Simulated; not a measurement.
## Chalcopyrite AgGaS₂

The numbers are results of revPBE (plane waves, PAW), not measurements.

Settings: plane-wave cutoff 520 eV, 8×8×8 k mesh, Fermi–Dirac smearing 0.01 eV, no spin polarisation, scalar-relativistic PAW data made under PBE.

Cell (relaxed at this level):

AgGaS2 is taken in the tetragonal space group I-42d (No. 122), the chalcopyrite structure, Pearson symbol tI16. Cell: a = b = 5.844 Å, c = 10.690 Å, α = β = γ = 90.00°. Ga on 4b sees 4 S at 2.333 Å (tetrahedral). Ag on 4a has 4 S at 2.601 Å (tetrahedral). S on 8d has 2 Ga at 2.333 Å and 2 Ag at 2.601 Å (tetrahedral). (Neighbours: up to the widest gap in distance over summed covalent radii, below 1.35, at either atom; cation-cation and far metal-metal contacts left out.)
(The calculation used a cell of 8 atoms; values per cell refer to that cell.)

For chalcopyrite AgGaS₂, the bulk modulus is 53.6 GPa, the band gap is 0.96 eV and the pressure derivative B′ of the bulk modulus is 5.0.

Measured, for comparison: band gap 2.73 eV (temperature not stated, no zero-point or thermal correction, direct or pseudo-direct at Γ; as tabulated in Ghosh et al. (2024), arXiv:2401.16805); bulk modulus 67 GPa (temperature not stated, no zero-point or thermal correction, our sources range from 60.0 to 72.2; as tabulated in Toher et al. (2017), arXiv:1611.05714). Computed (rounded) less measured: bulk modulus not scored (sources differ).

Note: the bulk modulus comes from volumes at which shape and atoms were relaxed.

Spin–orbit coupling is not included.

Static lattice: no zero-point or thermal effects.

It cost very roughly 28 core-minutes of CPU time.

The program is a first-principles code.
